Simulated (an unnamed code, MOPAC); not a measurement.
# Band gap of antifluorite Mg2Si: levels of theory against measurement

Reference value: 0.77 eV (measured, temperature not stated, no zero-point or thermal correction, indirect, Γ–X; as tabulated in Ryu et al. (2019), arXiv:1905.06140).

What do PM7 semi-empirical Hartree-Fock (MOPAC), LDA, PBE, PBE-D3(BJ), HSE06, Hartree–Fock, G0W0@PBEsol+SOC give, and how far is each from the reference?


| level (code) | value (eV) | cell (Å³/atom) | difference (eV) |
|---|---|---|---|
| PM7 semi-empirical Hartree-Fock (MOPAC) (MOPAC) | 6.75 | 18.56 | +5.98 |
| LDA (unnamed code) | 0.16 (indirect) | 21.31 | -0.61 |
| PBE (unnamed code) | 0.21 (indirect) | 21.31 | -0.56 |
| PBE-D3(BJ) (unnamed code) | 0.17 | 20.58 | -0.60 |
| HSE06 (unnamed code) | 0.57 (indirect) | 21.31 | -0.20 |
| Hartree–Fock (unnamed code) | 4.87 (indirect) | 21.31 | +4.10 |
| G0W0@PBEsol+SOC (unnamed code) | 0.62 ± 0.008 | 21.31 | -0.15 |

Leaving aside PM7 semi-empirical Hartree-Fock (MOPAC), which can be fitted to such values or carry a doubt: Nearest, and too close to rank with a margin of 0.15 eV (twice that across the reference) picked here for doubts on the reference and the settings, and for temperature and zero-point motion: G0W0@PBEsol+SOC (-0.15 eV), HSE06 (-0.20 eV). Hartree–Fock (+4.10 eV) lies farthest from it. Within 0.3 eV: HSE06, G0W0@PBEsol+SOC. Of the first-principles levels, HSE06 and G0W0@PBEsol+SOC would do here; Hartree–Fock would not.

Semilocal Kohn–Sham gaps run low as a rule, and all computed values are for a static lattice, while measured ones hold electron–phonon shifts unless said otherwise.  A ± on a computed value is a rough bar: the spread of its extrapolation, a floor set from checks against published values, or a statistical error. PM7 semi-empirical Hartree-Fock (MOPAC), PBE-D3(BJ): the gap is read on the k mesh or supercell of the run alone and can be too large. PM7 semi-empirical Hartree-Fock (MOPAC): the method was fitted mainly to molecules. PM7 semi-empirical Hartree-Fock (MOPAC): gaps of these semi-empirical methods are Hartree–Fock-like level differences, and their formation enthalpies are fitted 298 K values. Values are at the measured cell; PM7 semi-empirical Hartree-Fock (MOPAC) at the level's own relaxed cell; PBE-D3(BJ) at the level's own relaxed cell. Cutoffs and k meshes differ between the levels. The unnamed code's density-functional and Hartree–Fock values are scalar-relativistic unless marked +SOC, with PAW data made under PBE.

Differences are worked out from the printed values.

The unnamed code is a program for electronic structure.
